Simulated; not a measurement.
# TbCl3 (septet): a spread of methods and bases

How do the results and run time of TbCl3 (septet) respond when the settings are drawn wide?

The runs use an electronic-structure code, Gaussian basis; the settings change from run to run.

2 further runs of the same task are left out: 2 that didn't finish.

## (1) The relaxed structure

The geometry comes from an earlier relaxation with B3LYP-D4/def2-SVP; it is a stationary point. Tb takes a core potential in def2 sets; no spin-orbit term is included.

4 atoms, charge 0, spin multiplicity 7.

Atoms are counted from 1 here; the program's logs count them from 0.

Bond lengths: Tb1–Cl2 2.460 Å, Tb1–Cl3 2.460 Å, Tb1–Cl4 2.460 Å. Angles: Cl2–Tb1–Cl3 119.3°, Cl2–Tb1–Cl4 119.6°, Cl3–Tb1–Cl4 119.4°.

## (2) RPA/def2-TZVP

Set apart from the defaults: multiplicity 9, a point charge of -1.00 e beside it, correlated electrons set to all.

Input file in.yaml:

```yaml
crystal:
  periodic: [false, false, false]
  atoms:
    - {symbol: Tb, position_ang: [0.001830, -0.001271, -0.144305]}
    - {symbol: Cl, position_ang: [2.451649, -0.020489, 0.075023]}
    - {symbol: Cl, position_ang: [-1.204925, 2.134066, 0.040760]}
    - {symbol: Cl, position_ang: [-1.248544, -2.112305, 0.028523]}
basis:
  gaussian: {orbitals: def2-TZVP, point_charges: [{charge: -1.00, position_ang: [7.389, 0.841, 0.217]}]}
magnetization: {spin_polarized: true, initial_magnetization: 8}
hamiltonian: {xc: {name: HF}}
correlation: {method: rpa, electrons: all}
scf: {omitted_lower_state_checks: [starts]}
```

Launch:

```sh
$ dft run in.yaml --threads 4 --pin off --events-out ev --progress --plain --max-ram 8704MiB
```

Standard output:

```text
Functional definition: HF
  name "HF"
  cite "Fock, Z. Phys. 61, 126 (1930) doi:10.1007/BF01340294"
  parent pbe
  exchange = exact_x
  correlation = 0
these checks for a lower state are left out or cut short: starts
basis functions trapped inside cores are left out: 1
1408 factors; integrals over basis functions are off by at most 1.2e-3 eV
mean field evaluation 1: about -59831.2480 eV, gradient 1.3e2 eV
mean field evaluation 2: about -59831.2727 eV, gradient 1.3e2 eV
mean field evaluation 4: about -59859.6265 eV, gradient 3.1e1 eV
mean field evaluation 8: about -59863.3128 eV, gradient 4.5e-1 eV
mean field evaluation 16: about -59863.3280 eV, gradient 1.6e-6 eV
mean field -59863.32799384 eV, -2199.9367269524 hartree, gradient 2.7e-6 eV, S^2 20.023835; 0 other end points of the search recorded, 0 dependent functions left out
reference -59863.32799384 eV, -2199.9367269524 hartree; 48, 40 occupied and 155, 163 virtual orbitals, 1408 factors
Total energy: -59922.48790651 eV, -2202.1108136431 hartree
Checks for a lower state left out: starts
```

Wall time 13 s (4 threads of Arm Neoverse V1, shared host); peak memory 0.73 GiB.

⟨S²⟩ 20.024.

## (3) PBEsol/def2-mTZVP

Options: D3(BJ) with three-body dispersion.

Input file in.yaml:

```yaml
crystal:
  periodic: [false, false, false]
  atoms:
    - {symbol: Tb, position_ang: [0.001830, -0.001271, -0.144305]}
    - {symbol: Cl, position_ang: [2.451649, -0.020489, 0.075023]}
    - {symbol: Cl, position_ang: [-1.204925, 2.134066, 0.040760]}
    - {symbol: Cl, position_ang: [-1.248544, -2.112305, 0.028523]}
basis:
  gaussian: {orbitals: def2-mTZVP}
magnetization: {spin_polarized: true, initial_magnetization: 6}
hamiltonian: {xc: {name: PBEsol}, dispersion: d3bjatm}
output: {forces: true}
```

Same command.

Standard output, shortened:

```text
Functional definition: PBEsol
  name "PBEsol"
  cite "Perdew et al., Phys. Rev. Lett. 100, 136406 (2008) doi:10.1103/PhysRevLett.100.136406"
  cite "Perdew, Burke & Ernzerhof, Phys. Rev. Lett. 77, 3865 (1996) doi:10.1103/PhysRevLett.77.3865"
  parent pbesol
[...]
basis functions trapped inside cores are left out: 1
1404 factors; their error is unknown
[...]
mean field -59903.47816449 eV, -2201.4122185092 hartree, gradient 4.6e-9 eV, S^2 12.008567; 10 other end points of the search recorded, 0 dependent functions left out
[...]
reference -59903.47823283 eV, -2201.4122210207 hartree; 47, 41 occupied and 87, 93 virtual orbitals, 1404 factors
Total energy: -59903.54502853 eV, -2201.4146757172 hartree
Atom 0 at     0.001830    -0.001271    -0.144305 Å, force     0.003799     0.016538     0.076608 eV/Å
Atom 1 at     2.451649    -0.020489     0.075023 Å, force    -0.274654     0.014724    -0.028729 eV/Å
Atom 2 at    -1.204925     2.134066     0.040760 Å, force     0.148678    -0.236706    -0.025127 eV/Å
Atom 3 at    -1.248544    -2.112305     0.028523 Å, force     0.122176     0.205443    -0.022753 eV/Å
Dipole moment:     0.004096    -0.000108    -0.270038 e Å
```

Run time: 3.3 min. Hardware: 4 threads of Arm Neoverse V1, shared host.

Largest force 0.281 eV/Å, dipole 1.30 D, ⟨S²⟩ 12.009.

## (4) wB97M-V/def2-mTZVPP

Options: restricted open-shell orbitals.

Edit in.yaml of step 3 so:

```diff
@@ -8,5 +8,5 @@
 basis:
-  gaussian: {orbitals: def2-mTZVP}
-magnetization: {spin_polarized: true, initial_magnetization: 6}
-hamiltonian: {xc: {name: PBEsol}, dispersion: d3bjatm}
-output: {forces: true}
+  gaussian: {orbitals: def2-mTZVPP}
+magnetization: {spin_polarized: false, initial_magnetization: 6}
+hamiltonian: {xc: {name: wB97M-V}}
+scf: {omitted_lower_state_checks: [starts]}
```

Same command.

Standard output, shortened:

```text
Functional definition: wB97M-V
  name "wB97M-V"
  cite "Mardirossian & Head-Gordon, J. Chem. Phys. 144, 214110 (2016) doi:10.1063/1.4952647"
  cite "Becke, J. Chem. Phys. 107, 8554 (1997) doi:10.1063/1.475007"
  cite "Vydrov & Van Voorhis, J. Chem. Phys. 133, 244103 (2010) doi:10.1063/1.3521275"
  # Of w^i u^j: cxij and so on, Table III.
[...]
  gx(w, u) = 1 - cx + cx01*u + cx10*w
  gss(w, u) = css00 + css04*u^4 + css10*w + css20*w^2 + css43*w^4*u^3
  gos(w, u) = cos00 + cos10*w + (cos20 + cos21*u)*w^2 + (cos60 + cos61*u)*w^6
[...]
      + integral(e_c_pw_mod_opposite_spin*gos(b97_w_opposite, b97_u_opposite)) + vv10(b, c)
[...]
basis functions trapped inside cores are left out: 1
1408 factors; integrals over basis functions are off by at most 1.4e-4 eV
253 factors; integrals over basis functions are off by at most 2.0e-4 eV
[...]
mean field -59975.30306994 eV, -2204.0517350999 hartree, gradient 1.2e-6 eV, S^2 12.000000; 0 other end points of the search recorded, 0 dependent functions left out
reference -59975.30314571 eV, -2204.0517378844 hartree; 47, 41 occupied and 102, 108 virtual orbitals, 1408 factors
Total energy: -59975.30314571 eV, -2204.0517378844 hartree
Checks for a lower state left out: starts
```

Run time: 3.3 min. Hardware: 4 threads of Arm Neoverse V1, shared host; peak memory 1.2 GiB.

## (5) MP2/ANO-RCC-VTZP

Options: charge +1, multiplicity 2, restricted open-shell orbitals, correlated electrons set to all.

Edit in.yaml of step 4 so:

```diff
@@ -8,5 +8,6 @@
 basis:
-  gaussian: {orbitals: def2-mTZVPP}
-magnetization: {spin_polarized: false, initial_magnetization: 6}
-hamiltonian: {xc: {name: wB97M-V}}
-scf: {omitted_lower_state_checks: [starts]}
+  gaussian: {orbitals: ANO-RCC-VTZP}
+total_charge: 1
+magnetization: {spin_polarized: false, initial_magnetization: 1}
+hamiltonian: {xc: {name: HF}}
+correlation: {method: mp2, electrons: all}
```

Launched as before.

Standard output, shortened:

```text
Functional definition: HF
  name "HF"
  cite "Fock, Z. Phys. 61, 126 (1930) doi:10.1007/BF01340294"
  parent pbe
[...]
1565 factors; integrals over basis functions are off by at most 6.6e-4 eV
[...]
mean field -356119.01127600 eV, -13087.1322782574 hartree, gradient 2.6e-6 eV, S^2 0.750000; 23 other end points of the search recorded, 0 dependent functions left out
[...]
unrestricted determinant -356119.32377119 eV, -13087.1437622439 hartree, S^2 3.7556
reference -356119.01127600 eV, -13087.1322782574 hartree; 58, 57 occupied and 148, 149 virtual orbitals, 1565 factors
second order -57.55412106 eV of doubles, -0.10051547 eV of singles
Total energy: -356176.66591252 eV, -13089.2510470700 hartree
Relativity: scalar
```

Wall time 6.8 min (4 threads of Arm Neoverse V1, shared host); peak memory 1.4 GiB.

## (6) BLYP/ANO-RCC-VTZP

Set apart from the defaults: multiplicity 9, coordinates scaled by 0.96, a grid of angular degree 23, D4 dispersion.

Input file in.yaml:

```yaml
crystal:
  periodic: [false, false, false]
  atoms:
    - {symbol: Tb, position_ang: [0.001757, -0.001220, -0.138533]}
    - {symbol: Cl, position_ang: [2.353583, -0.019670, 0.072022]}
    - {symbol: Cl, position_ang: [-1.156728, 2.048703, 0.039129]}
    - {symbol: Cl, position_ang: [-1.198602, -2.027813, 0.027382]}
basis:
  gaussian: {orbitals: ANO-RCC-VTZP, final_grid: {core_spheres: 8, valence_spheres: 7, degree: 23}}
magnetization: {spin_polarized: true, initial_magnetization: 8}
hamiltonian: {xc: {name: BLYP}, dispersion: d4}
scf: {omitted_lower_state_checks: [starts]}
output: {forces: true}
```

The command is unchanged.

Standard output, shortened:

```text
Functional definition: BLYP
  name "BLYP"
  cite "Becke, Phys. Rev. A 38, 3098 (1988) doi:10.1103/PhysRevA.38.3098"
  cite "Lee, Yang & Parr, Phys. Rev. B 37, 785 (1988) doi:10.1103/PhysRevB.37.785"
[...]
1959 factors; their error is unknown
[...]
mean field -356327.60476696 eV, -13094.7979476603 hartree, gradient 1.7e-5 eV, S^2 20.006657; 0 other end points of the search recorded, 0 dependent functions left out
[...]
reference -356327.60512304 eV, -13094.7979607461 hartree; 62, 54 occupied and 144, 152 virtual orbitals, 1959 factors
Total energy: -356327.82101712 eV, -13094.8058947072 hartree
Relativity: scalar
Atom 0 at     0.001757    -0.001220    -0.138533 Å, force     0.004863     0.001603    -0.190779 eV/Å
Atom 1 at     2.353583    -0.019670     0.072022 Å, force     1.333908    -0.011519     0.078130 eV/Å
Atom 2 at    -1.156728     2.048703     0.039129 Å, force    -0.657136     1.163100     0.059516 eV/Å
Atom 3 at    -1.198602    -2.027813     0.027382 Å, force    -0.681636    -1.153185     0.053133 eV/Å
Dipole moment:     0.000541    -0.001085    -0.032910 e Å
Checks for a lower state left out: starts
```

Wall time 13 s (4 threads of Arm Neoverse V1, shared host); peak memory 0.67 GiB.

Largest force 1.341 eV/Å, dipole 0.16 D, ⟨S²⟩ 20.007.

## (7) B3LYP/ANO-RCC-VTZP

Options: multiplicity 9, a grid of angular degree 11.

Input file in.yaml:

```yaml
crystal:
  periodic: [false, false, false]
  atoms:
    - {symbol: Tb, position_ang: [0.001830, -0.001271, -0.144305]}
    - {symbol: Cl, position_ang: [2.451649, -0.020489, 0.075023]}
    - {symbol: Cl, position_ang: [-1.204925, 2.134066, 0.040760]}
    - {symbol: Cl, position_ang: [-1.248544, -2.112305, 0.028523]}
basis:
  gaussian: {orbitals: ANO-RCC-VTZP, final_grid: {core_spheres: 5, valence_spheres: 4, degree: 11}}
magnetization: {spin_polarized: true, initial_magnetization: 8}
hamiltonian: {xc: {name: B3LYP}}
```

Same command.

Standard output, shortened:

```text
Functional definition: B3LYP
  name "B3LYP"
  cite "Stephens, Devlin, Chabalowski & Frisch, J. Phys. Chem. 98, 11623 (1994) doi:10.1021/j100096a001"
  cite "Becke, Phys. Rev. A 38, 3098 (1988) doi:10.1103/PhysRevA.38.3098"
  cite "Lee, Yang & Parr, Phys. Rev. B 37, 785 (1988) doi:10.1103/PhysRevB.37.785"
  cite "Vosko, Wilk & Nusair, Can. J. Phys. 58, 1200 (1980) doi:10.1139/p80-159"
[...]
1565 factors; integrals over basis functions are off by at most 6.6e-4 eV
[...]
mean field -356315.82358434 eV, -13094.3649971846 hartree, gradient 1.8e-5 eV, S^2 20.009421; 6 other end points of the search recorded, 0 dependent functions left out
reference -356315.82383281 eV, -13094.3650063160 hartree; 62, 54 occupied and 144, 152 virtual orbitals, 1565 factors
Total energy: -356315.82383281 eV, -13094.3650063160 hartree
Relativity: scalar
```

Wall time 42 s (4 threads of Arm Neoverse V1, shared host); peak memory 1 GiB.

⟨S²⟩ 20.009.

## (8) revPBE0/def2-TZVP

This run has finite nuclei, relativity set to none.

Input file in.yaml:

```yaml
crystal:
  periodic: [false, false, false]
  atoms:
    - {symbol: Tb, position_ang: [0.001830, -0.001271, -0.144305]}
    - {symbol: Cl, position_ang: [2.451649, -0.020489, 0.075023]}
    - {symbol: Cl, position_ang: [-1.204925, 2.134066, 0.040760]}
    - {symbol: Cl, position_ang: [-1.248544, -2.112305, 0.028523]}
basis:
  gaussian: {orbitals: def2-TZVP, nuclear_model: gaussian}
magnetization: {spin_polarized: true, initial_magnetization: 6}
hamiltonian: {xc: {name: revPBE0}, pseudopotentials: {relativity: none}}
scf: {omitted_lower_state_checks: [starts]}
output: {forces: true}
```

The command is unchanged.

Standard output, shortened:

```text
Functional definition: revPBE0
  name "revPBE0"
  cite "Zhang & Yang, Phys. Rev. Lett. 80, 890 (1998) doi:10.1103/PhysRevLett.80.890"
  cite "Adamo & Barone, J. Chem. Phys. 110, 6158 (1999) doi:10.1063/1.478522"
  cite "Perdew, Burke & Ernzerhof, Phys. Rev. Lett. 77, 3865 (1996) doi:10.1103/PhysRevLett.77.3865"
[...]
basis functions trapped inside cores are left out: 1
1779 factors; their error is unknown
[...]
mean field -59980.11034597 eV, -2204.2283992353 hartree, gradient 2.1e-6 eV, S^2 12.009793; 0 other end points of the search recorded, 0 dependent functions left out
[...]
reference -59980.11040203 eV, -2204.2284012957 hartree; 47, 41 occupied and 156, 162 virtual orbitals, 1779 factors
Total energy: -59980.11040203 eV, -2204.2284012957 hartree
Atom 0 at     0.001830    -0.001271    -0.144305 Å, force    -0.001074     0.007895     0.020082 eV/Å
Atom 1 at     2.451649    -0.020489     0.075023 Å, force    -0.046600    -0.002324    -0.007163 eV/Å
Atom 2 at    -1.204925     2.134066     0.040760 Å, force     0.023345    -0.043229    -0.006926 eV/Å
Atom 3 at    -1.248544    -2.112305     0.028523 Å, force     0.024329     0.037659    -0.005993 eV/Å
Dipole moment:     0.003457    -0.001774    -0.283656 e Å
Checks for a lower state left out: starts
```

Run time: 3.2 min. Hardware: 4 threads of Arm Neoverse V1, shared host; peak memory 1.4 GiB.

Largest force 0.050 eV/Å, dipole 1.36 D, ⟨S²⟩ 12.010.

## (9) All runs side by side

```csv
level,charge,multiplicity,geometry,functions,energy (eV),time
RPA/def2-TZVP,0,9,"relaxed, point charge",203,-59922.488,13 s
PBEsol/def2-mTZVP,0,7,relaxed,134,-59903.545,3.3 min
wB97M-V/def2-mTZVPP,0,7,relaxed,149,-59975.303,3.3 min
MP2/ANO-RCC-VTZP,1,2,relaxed,206,-356176.666,6.8 min
BLYP/ANO-RCC-VTZP,0,9,scaled,206,-356327.821,13 s
B3LYP/ANO-RCC-VTZP,0,9,relaxed,206,-356315.824,42 s
revPBE0/def2-TZVP,0,7,relaxed,203,-59980.110,3.2 min
```

## (10) What came out

| quantity | value |
| --- | --- |
| runs | 7 |
| quickest | RPA/def2-TZVP, 13 s |
| slowest | MP2/ANO-RCC-VTZP, 6.8 min |
| spread of total energies, same state and geometry | 76.6 eV |
| dipole, same state and geometry | 1.30 to 1.36 D |

**Reading.** MP2/ANO-RCC-VTZP took 31 times as long as RPA/def2-TZVP. The jobs differ in tasks and options as well as level. At the B3LYP-D4/def2-SVP geometry and in the same state, runs without warnings or point charges leave forces up to 0.28 eV/Å (PBEsol/def2-mTZVP).
